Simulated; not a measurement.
# Property card for Sr

Sr:
```xyz
1
Lattice="0.0000 3.0496 3.0496 3.0496 0.0000 3.0496 3.0496 3.0496 0.0000" Properties=species:S:1:pos:R:3 pbc="T T T"
Sr     0.0000     0.0000     0.0000
```

Space group Fm-3m (No. 225), fcc (Cu type); conventional cell a = 6.099 Å, b = 6.099 Å, c = 6.099 Å, α = 90.00°, β = 90.00°, γ = 90.00°.

Method: plane-wave PAW r²SCAN. The cell and atoms are relaxed at this level. Other levels are named where they apply.

**Cell and energy**

Volume per atom: 56.72 Å³
Density: 2.57 g/cm³

**Electronic structure**

Electronic character: metallic (no gap)
Density of states at the Fermi level: 1.5 states/eV per atom (mean over ±0.08 eV)
Gap with spin–orbit coupling: none (metallic)

**Mechanics**

Elastic constants (relaxed ions, GPa): C11 = 15.1, C12 = 10.6, C44 = 11.2
Mechanical stability: stable (all eigenvalues of C positive)
Hill bulk and shear moduli: 12.1 and 6.0 GPa
Young's modulus: 15.4 GPa
Poisson's ratio: 0.29
Debye temperature from the elastic constants: 132 K

Measured values beside these (the calculation is for a static lattice, so differences also hold thermal and zero-point effects unless the basis says static lattice):

```tsv
quantity	measured	r²SCAN	basis and source
a (Å)	6.045	6.099	static lattice; 0 K; as given in Gábor I. Csonka, John P. Perdew, Adrienn Ruzsinszky et al., Physical Review B (2009), arXiv:0903.4037
C11 (GPa)	15.0	15.1	temperature not stated; as given in Michael J. Mehl, Dimitrios A. Papaconstantopoulos, Physical review. B, Condensed matter (1996), arXiv:mtrl-th/9602003
```

The r²SCAN relaxation kept the symmetry of its start. As this level gives no gap, shear constants depend on the k-mesh and smearing (Fermi–Dirac, 0.1 eV here). Scalar-relativistic: spin–orbit coupling is off unless named, which matters more the heavier the elements.

Potentials: the later of the program's two PAW sets.
